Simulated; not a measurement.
A calculation on 1T (CdI2-type) SnSe2 returned lattice constant a 3.841 Å, lattice parameter c 6.528 Å, equilibrium volume per atom 27.81 Å³/atom.

For reference: lattice parameter c 6.14 Å (measured, temperature not stated, not corrected to a static lattice; as tabulated in Gonzalez and Oleynik (2016), arXiv:1609.04381).

Task: Which level of theory produced these numbers?
A) r²SCAN+SOC
B) PBE-D3(BJ)
C) r²SCAN+rVV10
D) HSE06

Result: A, r²SCAN+SOC

The others give: PBE-D3(BJ) 3.840 Å, 6.008 Å, 25.57 Å³/atom; HSE06 3.825 Å, 6.898 Å, 29.13 Å³/atom; r²SCAN+rVV10 3.825 Å, 6.233 Å, 26.33 Å³/atom.

Unless a cell is named, each level is at its own relaxed cell (HSE06 29.13, PBE-D3(BJ) 25.57, r²SCAN+SOC 27.81, r²SCAN+rVV10 26.33 Å³/atom).

Caveats: for a layered or molecular solid the relaxed cell lies over 5 % above the published volume, where the minimum can be shallow (HSE06, r²SCAN+SOC); the cell comes from a level without a dispersion term, which matters for the spacing of layers, chains or molecules (HSE06, r²SCAN+SOC). The program's density-functional and Hartree–Fock values are scalar-relativistic unless marked +SOC, with PAW data made under PBE.
